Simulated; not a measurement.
**Si³⁺ in [Ne] 3s1: an all-electron calculation**

Aim: the levels, the sizes of the orbitals and the parts of the energy of the silicon ion Si3+.

Method: Dirac Kohn-Sham, PBE, spin-unpolarised, spherical densities, point nucleus. Code: a radial shooting solver on a logarithmic mesh, Libxc functionals.

## (1) The atom as given

| Item | Value |
| --- | --- |
| element | silicon (Z = 14) |
| charge | +3 |
| electrons | 11 |
| configuration | [Ne] 3s1 |

Outer shells as boxes (Hund's rule):

Si³⁺
```
[Ne] core
3s [↑ ]
```

## (2) The calculation

Settings of this run:

```text
Z 14
configuration [Ne] 3s1 3p0 4s0
relativity Dirac
functional pbe,pbe
spin unpolarised
j_filling energy
nucleus point
c 137.035999084
```

Q: Predict the outcome of this run.

As calculated:

```
                        quantity                   value
                    total energy      -287.71662 hartree
exchange-correlation share of it                  6.88 %
                            −T/E                  1.0031
          highest occupied level       3s1/2, -39.487 eV
    most extended occupied level  3s1/2, <r> = 1.85 bohr
 radius at density 0.001 e/bohr³               3.03 bohr
    maxima of the radial density                       2
         ionisation energy, NIST        45.142 (exp.) eV
```

What this shows: 3 principal shells are occupied and 2 maxima appear in the radial density; where shells overlap, one shows as a shoulder or not at all. −T/E is 1.003: with relativity the kinetic term as defined here no longer equals −E. The top level binds by 39.487 eV, 87 % of the NIST ionisation energy of 45.142 eV; the potential of a semilocal functional falls off too fast, so its top eigenvalue is too shallow. Spin polarisation and multiplet splitting are left out.

**Sources of the measured values.**

From NIST: ionisation energy of Si³⁺ 45.1418 eV.

Timing: the run behind this took 0.07 s of wall time on one thread (processor not recorded).
